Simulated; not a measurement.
**SiN+ (triplet): one geometry, many settings**

What do other methods and options give for SiN+ (triplet) at this geometry, and how long do they take?

Method: the settings change from run to run; program: unnamed code, Gaussian basis.

12 further runs of the same task are left out: 1 for a known fault of the program, 3 that didn't finish, 8 set aside as unsound or not needed.

## (1) The geometry

The geometry is a PBE0/def2-TZVP stationary point (not a proven minimum) of the parent state, kept for this charge and spin.

2 atoms, charge 1, spin multiplicity 3.

Atoms are counted from 1 here; the program's logs count them from 0.

Bond lengths: Si1–N2 1.564 Å.

## (2) CCSD(T) on UHF/def2-mTZVP

Input file in.yaml:

```yaml
crystal:
  periodic: [false, false, false]
  atoms:
    - {symbol: Si, position_ang: [0.000000, 0.000000, 0.000000]}
    - {symbol: N, position_ang: [0.000000, 0.000000, 1.563809]}
basis:
  gaussian: {orbitals: def2-mTZVP}
total_charge: 1
magnetization: {spin_polarized: true, initial_magnetization: 2}
correlation: {method: ccsd_t, electrons: outside_noble_gas}
scf: {lower_state_search: off}
```

Command:

```
$ dft run in.yaml --threads 1 --pin off --events-out ev --progress --plain --max-ram 2393MiB
```

The log of the run:

```text
Functional definition: HF
  name "HF"
  cite "Fock, Z. Phys. 61, 126 (1930) doi:10.1007/BF01340294"
  parent pbe
  exchange = exact_x
  correlation = 0
these checks for a lower state are left out or cut short: stability, starts, cluster_reference, orbital_swaps, neighbouring_geometries, increment
336 factors; integrals over basis functions are off by at most 1.1e-3 eV
mean field evaluation 1: about -9323.5686 eV, gradient 3.9e1 eV
mean field evaluation 2: about -9323.5716 eV, gradient 3.9e1 eV
mean field evaluation 4: about -9331.7015 eV, gradient 3.8e0 eV
mean field evaluation 8: about -9332.5714 eV, gradient 6.7e-1 eV
mean field -9332.59006980 eV, -342.9663592082 hartree, gradient 7.4e-6 eV, S^2 2.076998; 0 other end points of the search recorded, 0 dependent functions left out
6 core orbitals not correlated: weight in the atoms' cores, before any rotation towards them, 1.000 or more for the frozen orbitals, at most 0.000 for the correlated occupied ones
reference -9332.59006980 eV, -342.9663592082 hartree; 5, 3 occupied and 30, 32 virtual orbitals, 336 factors
second order -4.41702944 eV of doubles, -0.00000000 eV of singles
cycle   1  -4.90943349 eV  change   -4.9e-1 eV  update   8.8e-2
cycle   2  -5.21607005 eV  change   -3.1e-1 eV  update   4.3e-2
cycle   3  -5.31087918 eV  change   -9.5e-2 eV  update   3.0e-2
cycle   4  -5.35984437 eV  change   -4.9e-2 eV  update   2.0e-2
cycle   5  -5.38874114 eV  change   -2.9e-2 eV  update   8.3e-3
cycle   6  -5.39144591 eV  change   -2.7e-3 eV  update   2.7e-3
cycle   7  -5.39131339 eV  change    1.3e-4 eV  update   1.1e-3
cycle   8  -5.39234767 eV  change   -1.0e-3 eV  update   5.7e-4
cycle   9  -5.39169300 eV  change    6.5e-4 eV  update   2.6e-4
cycle  10  -5.39192752 eV  change   -2.3e-4 eV  update   1.3e-4
cycle  11  -5.39187997 eV  change    4.8e-5 eV  update   5.6e-5
cycle  12  -5.39184128 eV  change    3.9e-5 eV  update   2.3e-5
cycle  13  -5.39181856 eV  change    2.3e-5 eV  update   9.7e-6
cycle  14  -5.39181752 eV  change    1.0e-6 eV  update   2.9e-6
perturbative correction -0.22122411 eV, -0.0081298361 hartree
Total energy: -9338.20311143 eV, -343.1726346836 hartree
Checks for a lower state left out: stability, starts, cluster_reference, orbital_swaps, neighbouring_geometries, increment
```

Run time: 0.54 s. Hardware: 1 thread of Arm Neoverse V1, shared host.

From the report: ⟨S²⟩ of the determinant 2.077 (pure triplet: 2.00); correlation -5.6130 eV; T1 0.059; largest double amplitude 0.09.

## (3) MP2 on UHF/6-31++G**

Input file in.yaml:

```yaml
crystal:
  periodic: [false, false, false]
  atoms:
    - {symbol: Si, position_ang: [0.000000, 0.000000, 0.000000]}
    - {symbol: N, position_ang: [0.000000, 0.000000, 1.563809]}
basis:
  gaussian: {orbitals: "6-31++G**"}
total_charge: 1
magnetization: {spin_polarized: true, initial_magnetization: 2}
correlation: {method: mp2, electrons: outside_noble_gas}
```

Same command.

The log of the run:

```text
Functional definition: HF
  name "HF"
  cite "Fock, Z. Phys. 61, 126 (1930) doi:10.1007/BF01340294"
  parent pbe
  exchange = exact_x
  correlation = 0
364 factors; integrals over basis functions are off by at most 8.9e-4 eV
mean field evaluation 1: about -9322.4453 eV, gradient 3.9e1 eV
mean field evaluation 2: about -9322.5231 eV, gradient 3.9e1 eV
mean field evaluation 4: about -9330.7645 eV, gradient 3.7e0 eV
mean field evaluation 8: about -9331.6109 eV, gradient 6.0e-1 eV
mean field evaluation 16: about -9331.6382 eV, gradient 2.2e-6 eV
mean field evaluation 32: about -9331.7732 eV, gradient 1.5e-5 eV
mean field evaluation 64: about -9331.7356 eV, gradient 9.7e-2 eV
mean field evaluation 96: about -9328.2966 eV, gradient 3.0e-2 eV
mean field evaluation 128: about -9326.0224 eV, gradient 1.8e0 eV
mean field evaluation 160: about -9330.5478 eV, gradient 5.1e0 eV
mean field evaluation 192: about -9322.3494 eV, gradient 1.3e1 eV
mean field evaluation 224: about -9331.5712 eV, gradient 2.4e0 eV
mean field evaluation 256: about -9331.6382 eV, gradient 1.9e-2 eV
mean field -9331.77323099 eV, -342.9363409357 hartree, gradient 2.3e-6 eV, S^2 2.107058; 15 other end points of the search recorded, 0 dependent functions left out
6 core orbitals not correlated: weight in the atoms' cores, before any rotation towards them, 1.000 or more for the frozen orbitals, at most 0.000 for the correlated occupied ones
reference -9331.77323099 eV, -342.9363409357 hartree; 5, 3 occupied and 31, 33 virtual orbitals, 364 factors
second order -3.97589162 eV of doubles, -0.00000000 eV of singles
Total energy: -9335.74912260 eV, -343.0824522577 hartree
```

It took 1.4 s on 1 thread of Arm Neoverse V1, shared host.

From the report: ⟨S²⟩ of the determinant 2.107 (pure triplet: 2.00).

## (4) MP2 on UHF/6-31G

Edit in.yaml of step 3 so:

```diff
@@ -6,3 +6,3 @@
 basis:
-  gaussian: {orbitals: "6-31++G**"}
+  gaussian: {orbitals: 6-31G}
 total_charge: 1
@@ -10 +10,2 @@
 correlation: {method: mp2, electrons: outside_noble_gas}
+output: {forces: true}
```

The command is unchanged.

The log of the run:

```text
Functional definition: HF
  name "HF"
  cite "Fock, Z. Phys. 61, 126 (1930) doi:10.1007/BF01340294"
  parent pbe
  exchange = exact_x
  correlation = 0
272 factors; integrals over basis functions are off by at most 1.0e-4 eV
mean field evaluation 1: about -9320.9140 eV, gradient 3.6e1 eV
mean field evaluation 2: about -9321.0082 eV, gradient 3.6e1 eV
mean field evaluation 4: about -9329.0247 eV, gradient 3.6e0 eV
mean field evaluation 8: about -9329.9057 eV, gradient 4.3e-1 eV
mean field evaluation 16: about -9329.9261 eV, gradient 4.1e-3 eV
mean field evaluation 32: about -9329.9261 eV, gradient 1.5e-4 eV
mean field evaluation 64: about -9329.9028 eV, gradient 5.4e-1 eV
mean field evaluation 96: about -9323.6706 eV, gradient 1.5e1 eV
mean field evaluation 128: about -9323.7472 eV, gradient 8.2e-1 eV
mean field evaluation 160: about -9329.9247 eV, gradient 2.1e-1 eV
mean field -9329.92611323 eV, -342.8684606103 hartree, gradient 2.3e-6 eV, S^2 2.119162; 11 other end points of the search recorded, 0 dependent functions left out
6 core orbitals not correlated: weight in the atoms' cores, before any rotation towards them, 1.000 or more for the frozen orbitals, at most 0.000 for the correlated occupied ones
reference -9329.92611323 eV, -342.8684606103 hartree; 5, 3 occupied and 11, 13 virtual orbitals, 272 factors
second order -2.56723245 eV of doubles, -0.00000000 eV of singles
the calculation of the forces begins
Total energy: -9332.49334569 eV, -342.9628046627 hartree
Atom 0 at     0.000000     0.000000     0.000000 Å, force    -0.000000     0.000000    -8.315820 eV/Å
Atom 1 at     0.000000     0.000000     1.563809 Å, force     0.000000    -0.000000     8.315820 eV/Å
Dipole moment:     0.000000    -0.000000    -0.478811 e Å
```

Wall time 0.48 s (1 thread of Arm Neoverse V1, shared host).

From the report: ⟨S²⟩ of the determinant 2.119 (pure triplet: 2.00).

## (5) CCSD(T) on ROHF/def2-TZVP

Input file in.yaml:

```yaml
crystal:
  periodic: [false, false, false]
  atoms:
    - {symbol: Si, position_ang: [0.000000, 0.000000, 0.000000]}
    - {symbol: N, position_ang: [0.000000, 0.000000, 1.563809]}
basis:
  gaussian: {orbitals: def2-TZVP}
total_charge: 1
magnetization: {spin_polarized: false, initial_magnetization: 2}
correlation: {method: ccsd_t, electrons: outside_noble_gas}
scf: {lower_state_search: off}
```

Same command.

The log of the run:

```text
Functional definition: HF
  name "HF"
  cite "Fock, Z. Phys. 61, 126 (1930) doi:10.1007/BF01340294"
  parent pbe
  exchange = exact_x
  correlation = 0
these checks for a lower state are left out or cut short: stability, starts, cluster_reference, orbital_swaps, neighbouring_geometries, increment
415 factors; integrals over basis functions are off by at most 1.6e-3 eV
mean field evaluation 1: about -9324.1187 eV, gradient 5.0e1 eV
mean field evaluation 2: about -9324.1303 eV, gradient 5.0e1 eV
mean field evaluation 4: about -9331.3284 eV, gradient 8.7e0 eV
mean field evaluation 8: about -9332.5289 eV, gradient 2.8e0 eV
mean field evaluation 16: about -9332.6900 eV, gradient 4.5e-4 eV
mean field -9332.68995442 eV, -342.9700299004 hartree, gradient 2.6e-6 eV, S^2 2.000000; 0 other end points of the search recorded, 0 dependent functions left out
6 core orbitals not correlated: weight in the atoms' cores, before any rotation towards them, 1.000 or more for the frozen orbitals, at most 0.000 for the correlated occupied ones
reference -9332.68995442 eV, -342.9700299004 hartree; 5, 3 occupied and 57, 59 virtual orbitals, 415 factors
second order -5.33532600 eV of doubles, -0.11443058 eV of singles
cycle   1  -5.92199950 eV  change   -4.7e-1 eV  update   9.1e-2
cycle   2  -6.22131991 eV  change   -3.0e-1 eV  update   4.3e-2
cycle   3  -6.32183440 eV  change   -1.0e-1 eV  update   3.3e-2
cycle   4  -6.35781041 eV  change   -3.6e-2 eV  update   2.0e-2
cycle   5  -6.38677336 eV  change   -2.9e-2 eV  update   9.1e-3
cycle   6  -6.38945192 eV  change   -2.7e-3 eV  update   3.4e-3
cycle   7  -6.38978048 eV  change   -3.3e-4 eV  update   1.5e-3
cycle   8  -6.39135896 eV  change   -1.6e-3 eV  update   6.5e-4
cycle   9  -6.39072756 eV  change    6.3e-4 eV  update   2.4e-4
cycle  10  -6.39082300 eV  change   -9.5e-5 eV  update   9.1e-5
cycle  11  -6.39083599 eV  change   -1.3e-5 eV  update   4.1e-5
cycle  12  -6.39081022 eV  change    2.6e-5 eV  update   1.7e-5
cycle  13  -6.39080168 eV  change    8.5e-6 eV  update   7.7e-6
cycle  14  -6.39079578 eV  change    5.9e-6 eV  update   3.2e-6
perturbative correction -0.29980059 eV, -0.0110174685 hartree
Total energy: -9339.38055078 eV, -343.2159047818 hartree
Checks for a lower state left out: stability, starts, cluster_reference, orbital_swaps, neighbouring_geometries, increment
```

It took 1.6 s on 1 thread of Arm Neoverse V1, shared host.

From the report: correlation -6.6906 eV; T1 0.067; largest double amplitude 0.08.

## (6) MRCISD+Q(relaxed)(8,7)/6-31G*

Input file in.yaml:

```yaml
crystal:
  periodic: [false, false, false]
  atoms:
    - {symbol: Si, position_ang: [0.000000, 0.000000, 0.000000]}
    - {symbol: N, position_ang: [0.000000, 0.000000, 1.563809]}
basis:
  gaussian: {orbitals: "6-31G*", point_charges: [{charge: 0.50, position_ang: [3.803, 0.083, -0.834]}]}
total_charge: 1
magnetization: {spin_polarized: false, initial_magnetization: 2}
correlation: {method: fic_mrcisd_q_relaxed, electrons: outside_noble_gas, active_space: {window: {electrons: 8, orbitals: 7}}}
```

Same command.

The log of the run:

```text
Functional definition: HF
  name "HF"
  cite "Fock, Z. Phys. 61, 126 (1930) doi:10.1007/BF01340294"
  parent pbe
  exchange = exact_x
  correlation = 0
302 factors; integrals over basis functions are off by at most 1.1e-3 eV
mean field evaluation 1: about -9321.5971 eV, gradient 4.5e1 eV
mean field evaluation 2: about -9321.6378 eV, gradient 4.5e1 eV
mean field evaluation 4: about -9328.3658 eV, gradient 6.0e0 eV
mean field evaluation 8: about -9329.5450 eV, gradient 1.7e0 eV
mean field evaluation 16: about -9329.6124 eV, gradient 2.9e-1 eV
mean field evaluation 32: about -9329.7563 eV, gradient 2.5e-6 eV
mean field evaluation 64: about -9329.7309 eV, gradient 2.1e0 eV
mean field evaluation 96: about -9329.7029 eV, gradient 5.8e-1 eV
mean field evaluation 128: about -9322.0692 eV, gradient 9.0e0 eV
mean field evaluation 160: about -9329.7485 eV, gradient 1.0e0 eV
mean field evaluation 192: about -9329.5745 eV, gradient 7.4e-1 eV
mean field -9329.75629504 eV, -342.8622199068 hartree, gradient 2.5e-6 eV, S^2 2.000000; 14 other end points of the search recorded, 0 dependent functions left out
reference -9329.75629504 eV, -342.8622199068 hartree; 11, 9 occupied and 23, 25 virtual orbitals, 302 factors
state -9331.20643020 eV, -342.9155113910 hartree
contracted CI cycle   1: correlation 0.00000000 eV, 0.0000000000 hartree, residual 1.70e1 eV
contracted CI cycle   2: correlation -3.60834002 eV, -0.1326040500 hartree, residual 3.66e0 eV
contracted CI cycle   3: correlation -3.80011309 eV, -0.1396515801 hartree, residual 1.50e0 eV
contracted CI cycle   4: correlation -3.83618989 eV, -0.1409773781 hartree, residual 8.18e-1 eV
contracted CI cycle   5: correlation -3.84661694 eV, -0.1413605652 hartree, residual 3.93e-1 eV
contracted CI cycle   6: correlation -3.84927371 eV, -0.1414581998 hartree, residual 1.51e-1 eV
contracted CI cycle   7: correlation -3.84963642 eV, -0.1414715290 hartree, residual 7.22e-2 eV
contracted CI cycle   8: correlation -3.84972206 eV, -0.1414746764 hartree, residual 3.42e-2 eV
contracted CI cycle   9: correlation -3.84974314 eV, -0.1414754509 hartree, residual 1.65e-2 eV
contracted CI cycle  10: correlation -3.84974851 eV, -0.1414756482 hartree, residual 9.77e-3 eV
contracted CI cycle  11: correlation -3.84975047 eV, -0.1414757202 hartree, residual 5.56e-3 eV
contracted CI cycle  12: correlation -3.84975102 eV, -0.1414757404 hartree, residual 2.99e-3 eV
contracted CI cycle  13: correlation -3.84975116 eV, -0.1414757455 hartree, residual 1.52e-3 eV
contracted CI cycle  14: correlation -3.84975119 eV, -0.1414757467 hartree, residual 7.12e-4 eV
state -9331.20643020 eV, -342.9155113910 hartree; corrected -9335.35715258 eV, -343.0680476250 hartree
state -9331.20607570 eV, -342.9154983632 hartree
contracted CI cycle   1: correlation 0.00000000 eV, 0.0000000000 hartree, residual 1.75e1 eV
contracted CI cycle   2: correlation -3.67782000 eV, -0.1351573920 hartree, residual 3.46e0 eV
contracted CI cycle   3: correlation -3.84118155 eV, -0.1411608184 hartree, residual 1.36e0 eV
contracted CI cycle   4: correlation -3.86819548 eV, -0.1421535620 hartree, residual 6.36e-1 eV
contracted CI cycle   5: correlation -3.87547004 eV, -0.1424208972 hartree, residual 2.76e-1 eV
contracted CI cycle   6: correlation -3.87716121 eV, -0.1424830464 hartree, residual 1.30e-1 eV
contracted CI cycle   7: correlation -3.87751045 eV, -0.1424958809 hartree, residual 8.10e-2 eV
contracted CI cycle   8: correlation -3.87764616 eV, -0.1425008681 hartree, residual 4.36e-2 eV
contracted CI cycle   9: correlation -3.87768274 eV, -0.1425022124 hartree, residual 1.89e-2 eV
contracted CI cycle  10: correlation -3.87768993 eV, -0.1425024766 hartree, residual 8.01e-3 eV
contracted CI cycle  11: correlation -3.87769107 eV, -0.1425025183 hartree, residual 4.09e-3 eV
contracted CI cycle  12: correlation -3.87769134 eV, -0.1425025284 hartree, residual 1.97e-3 eV
contracted CI cycle  13: correlation -3.87769141 eV, -0.1425025311 hartree, residual 1.01e-3 eV
state -9331.20607570 eV, -342.9154983632 hartree; corrected -9335.33518019 eV, -343.0672401545 hartree
state -9331.20643020 eV, -342.9155113910 hartree; corrected -9335.35715258 eV, -343.0680476250 hartree
1 active orbitals were swapped for others, from the solution at -9331.20600676 eV, -342.9154958297 hartree to that at -9331.20639014 eV, -342.9155099187 hartree; typed "places" are swapped only where nearly empty or full, and so, without "given_window_search", are "orbital_numbers", "shells" and a window whose orbitals a file names under [Active]
Total energy: -9335.35715258 eV, -343.0680476250 hartree
```

Wall time 7 s (1 thread of Arm Neoverse V1, shared host).

From the report: 1,225 determinants; active occupations 1.99, 1.97, 1.93, 1.01, 1.00, 0.08, 0.02.

## (7) CCSD on ROHF/aug-cc-pVDZ

Input file in.yaml:

```yaml
crystal:
  periodic: [false, false, false]
  atoms:
    - {symbol: Si, position_ang: [0.000000, 0.000000, 0.000000]}
    - {symbol: N, position_ang: [0.000000, 0.000000, 1.563809]}
basis:
  gaussian: {orbitals: aug-cc-pVDZ}
total_charge: 1
magnetization: {spin_polarized: false, initial_magnetization: 2}
correlation: {method: ccsd, electrons: outside_noble_gas}
```

Same command.

The log of the run:

```text
Functional definition: HF
  name "HF"
  cite "Fock, Z. Phys. 61, 126 (1930) doi:10.1007/BF01340294"
  parent pbe
  exchange = exact_x
  correlation = 0
510 factors; integrals over basis functions are off by at most 8.4e-4 eV
mean field evaluation 1: about -9323.2503 eV, gradient 4.7e1 eV
mean field evaluation 2: about -9323.2518 eV, gradient 4.7e1 eV
mean field evaluation 4: about -9330.7097 eV, gradient 7.0e0 eV
mean field evaluation 8: about -9331.7519 eV, gradient 2.3e0 eV
mean field evaluation 16: about -9331.8925 eV, gradient 8.0e-6 eV
mean field evaluation 32: about -9332.1399 eV, gradient 3.9e-6 eV
mean field evaluation 64: about -9328.5992 eV, gradient 9.8e-7 eV
mean field evaluation 96: about -9331.8925 eV, gradient 5.3e-3 eV
mean field evaluation 128: about -9331.8925 eV, gradient 2.3e-4 eV
mean field evaluation 160: about -9331.8925 eV, gradient 4.4e-6 eV
mean field evaluation 192: about -9324.5994 eV, gradient 3.0e1 eV
mean field evaluation 224: about -9328.5977 eV, gradient 4.4e-1 eV
mean field evaluation 256: about -9324.1287 eV, gradient 3.1e1 eV
mean field evaluation 288: about -9326.1078 eV, gradient 1.6e0 eV
mean field evaluation 320: about -9324.8717 eV, gradient 4.8e-3 eV
mean field evaluation 352: about -9323.5534 eV, gradient 1.7e-1 eV
mean field evaluation 384: about -9321.1005 eV, gradient 9.6e0 eV
mean field evaluation 416: about -9322.5983 eV, gradient 3.0e1 eV
mean field evaluation 448: about -9331.8925 eV, gradient 6.9e-4 eV
mean field -9332.13988646 eV, -342.9498152760 hartree, gradient 2.5e-6 eV, S^2 2.000000; 12 other end points of the search recorded, 0 dependent functions left out
mean field evaluation 480: about -9332.1568 eV, gradient 8.0e-1 eV
mean field evaluation 512: about -9328.4581 eV, gradient 1.4e0 eV
mean field evaluation 544: about -9332.2661 eV, gradient 2.9e-4 eV
determinant -9332.13988646 eV, -342.9498152760 hartree, with singles and doubles -9337.15890601 eV, -343.1342608423 hartree
determinant -9331.89249815 eV, -342.9407239233 hartree, with singles and doubles -9337.49193703 eV, -343.1464995067 hartree
determinant -9328.59924159 eV, -342.8196989767 hartree, with singles and doubles -9334.80672065 eV, -343.0478196247 hartree
determinant -9332.13988646 eV, -342.9498152760 hartree, with singles and doubles -9337.17752133 eV, -343.1349449427 hartree
determinant -9331.89249815 eV, -342.9407239233 hartree, with singles and doubles -9337.51232282 eV, -343.1472486704 hartree
6 core orbitals not correlated: weight in the atoms' cores, before any rotation towards them, 1.000 or more for the frozen orbitals, at most 0.000 for the correlated occupied ones
reference -9331.89249815 eV, -342.9407239233 hartree; 5, 3 occupied and 39, 41 virtual orbitals, 510 factors
second order -4.47933559 eV of doubles, -0.10694395 eV of singles
cycle   1  -5.61982493 eV  change   -2.7e-7 eV  update   2.4e-6
WARN: the results are in doubt because among natural orbitals full CI differs from the method by -0.102 eV
Total energy: -9337.51232309 eV, -343.1472486802 hartree
In doubt: among natural orbitals full CI differs from the method by -0.102 eV
```

It took 5 s on 1 thread of Arm Neoverse V1, shared host.

From the report: correlation -5.6198 eV; T1 0.072; largest double amplitude 0.09. Mind the lines of doubt at the end of the log.

## (8) All runs side by side

Where basis and cores are those of an earlier FCI/6-31G run (-9333.5326 eV), and the state is the same kind, the miss against it is given. † marks a result that the program doubts.

| level | correlated | functions | energy (eV) | from FCI (meV) | time |
| --- | --- | --- | --- | --- | --- |
| CCSD(T) on UHF/def2-mTZVP | outside noble gas | 41 | -9338.2031 |  | 0.54 s |
| MP2 on UHF/6-31++G** | outside noble gas | 42 | -9335.7491 |  | 1.4 s |
| MP2 on UHF/6-31G | outside noble gas | 22 | -9332.4933 | 1039.2 | 0.48 s |
| CCSD(T) on ROHF/def2-TZVP | outside noble gas | 68 | -9339.3806 |  | 1.6 s |
| MRCISD+Q(relaxed)(8,7)/6-31G* (beside a point charge) | outside noble gas | 34 | -9335.3572 |  | 7 s |
| CCSD on ROHF/aug-cc-pVDZ † | outside noble gas | 50 | -9337.5123 |  | 5 s |

## (9) Outcome

| quantity | value |
| --- | --- |
| runs | 6 |
| quickest | MP2 on UHF/6-31G, 0.48 s |
| slowest | MRCISD+Q(relaxed)(8,7)/6-31G* (beside a point charge), 7 s |

Total energies in different bases, with other cores or another treatment of relativity can't be set against each other. MRCISD+Q(relaxed)(8,7)/6-31G* (beside a point charge) took 15 times as long as MP2 on UHF/6-31G; the jobs differ in more than the method.
